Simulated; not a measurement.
# Si$_{2}$W, first-principles data

Si2W:
```xyz
3
Lattice="-1.6060 1.6060 3.9034 1.6060 -1.6060 3.9034 1.6060 1.6060 -3.9034" Properties=species:S:1:pos:R:3 pbc="T T T"
Si     0.0000     0.0000     2.6138
Si     0.0000     0.0000     5.1929
W      0.0000     0.0000     0.0000
```

Space group I4/mmm (No. 139), MoSi2 or CaC2 type; conventional cell a = 3.212 Å, b = 3.212 Å, c = 7.807 Å, α = 90.00°, β = 90.00°, γ = 90.00°.

Method: r²SCAN (plane waves, PAW). Geometry: relaxed at this level of theory. Other levels are named where they apply.

Cell and energy:

| Item | Value |
|---|---|
| Volume per atom | 13.42 Å³ |
| Density | 9.90 g/cm³ |
| Formation energy from the elements (no fitted shifts) | -0.31 eV/atom |

Electronic structure:

| Property | Result |
|---|---|
| Electronic character | metallic (no gap) |
| Density of states at the Fermi level | 0.06 states/eV per atom (mean over ±0.08 eV) |

Measured values beside these (the calculation is for a static lattice, so differences also hold thermal and zero-point effects unless the basis says static lattice):

```tsv
quantity	measured	r²SCAN	basis and source
a (Å)	3.214	3.212	temperature not stated; as given in Orest Pavlosiuk, Przemysław Wojciech Swatek, Jian-Ping Wang et al., Physical review. B. (2022), arXiv:2202.05362
c (Å)	7.831	7.807	temperature not stated; as given in Orest Pavlosiuk, Przemysław Wojciech Swatek, Jian-Ping Wang et al., Physical review. B. (2022), arXiv:2202.05362
ΔH_f (eV/atom)	-0.28	-0.31	room temperature; 298 K; as given in Amanda Wang, Ryan Kingsbury, Matthew McDermott et al., Scientific Reports (2021), doi:10.1038/s41598-021-94550-5
```

The r²SCAN relaxation kept the symmetry of its start. No spin polarisation was allowed. The references are the lowest solids computed at this level, not always the standard phases. Spin–orbit coupling is left out wherever it is not named.

Potentials: the earlier of the program's two PAW sets. The files were generated under PBE; for other functionals the program regenerates the frozen cores, and for LDA and PBEsol the local potential too.
